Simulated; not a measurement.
Ladder of methods for the bulk modulus of rock-salt TiN

Reference value: 288 GPa (measured, temperature not stated, not corrected to a static lattice; as tabulated in Krasnenko and Brik (2013), arXiv:1306.3139).

Q: What do LDA, PBE, r²SCAN, PBE0, Hartree–Fock give, and how far is each from the reference?

A: 
```json
[
 {"level (code)": "LDA", "value (GPa)": "320", "cell (Å³/atom)": "9.08", "difference (%)": "+11.1"},
 {"level (code)": "PBE", "value (GPa)": "277", "cell (Å³/atom)": "9.58", "difference (%)": "-3.8"},
 {"level (code)": "r²SCAN", "value (GPa)": "295", "cell (Å³/atom)": "9.48", "difference (%)": "+2.4"},
 {"level (code)": "PBE0", "value (GPa)": "314", "cell (Å³/atom)": "9.30", "difference (%)": "+9.0"},
 {"level (code)": "Hartree–Fock", "value (GPa)": "336", "cell (Å³/atom)": "9.48", "difference (%)": "+16.7"}
]
```

The reference's temperature isn't stated, so close values are not ranked against it.

The reference isn't brought to a static lattice, while the calculations are for one, so the differences are not the levels' errors alone. A static lattice is as a rule stiffer than a warm one, by over a tenth in soft solids. The crystal itself was run without spin with LDA, PBE, r²SCAN, PBE0, Hartree–Fock; a magnetic state was not tried in these runs. PBE0, Hartree–Fock: the run has no spin polarisation, so it can have missed a magnetic state. Each level is taken at its own relaxed cell. Cutoffs and k meshes differ between the levels. The program's density-functional and Hartree–Fock values are scalar-relativistic unless marked +SOC, with PAW data made under PBE.

Differences are worked out from the printed values.

The program is a code for electronic structure.
